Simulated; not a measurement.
Task: SrO (rock salt, Fm-3m) is relaxed with r²SCAN in a plane-wave PAW code. What lattice parameters of the conventional cell result?

Result: a = 5.160 Å.

Task: Is it a metal or does it have a gap at this level?

Result: A gap of 3.80 eV, indirect.

Measured, for comparison: a (Å) 5.160 [room temperature; 300 K; as given in Juan A. Santana, Jaron T. Krogel, Paul R. C. Kent et al., The Journal of Chemical Physics (2016), arXiv:1608.06321] against 5.160. The calculation is for a static lattice.

The r²SCAN relaxation kept the symmetry of its start; phonons on a q-mesh show no instability. Spin–orbit coupling is left out wherever it is not named.

Potentials: the later of the program's two PAW sets.
